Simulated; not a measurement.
A calculation on 1T (CdI2-type) SnSe2 returned lattice constant a 3.838 Å, lattice parameter c 6.003 Å, equilibrium volume per atom 25.52 Å³/atom.

For reference: lattice parameter c 6.14 Å (measured, temperature not stated, no zero-point or thermal correction; as tabulated in Gonzalez and Oleynik (2016), arXiv:1609.04381).

Which level of theory produced these numbers?
A) PBE-D4
B) HSE06
C) r²SCAN+rVV10
D) r²SCAN+SOC

A, PBE-D4

The others give: r²SCAN+SOC 3.841 Å, 6.528 Å, 27.81 Å³/atom; HSE06 3.825 Å, 6.898 Å, 29.13 Å³/atom; r²SCAN+rVV10 3.825 Å, 6.233 Å, 26.33 Å³/atom.

Unless a cell is named, each level is at its own relaxed cell (HSE06 29.13, PBE-D4 25.52, r²SCAN+SOC 27.81, r²SCAN+rVV10 26.33 Å³/atom).

Caveats: the cell comes from a level without a dispersion term, which matters for the spacing of layers, chains or molecules (r²SCAN+SOC, HSE06). The program's density-functional and Hartree–Fock values are scalar-relativistic unless marked +SOC, with PAW data made under PBE.
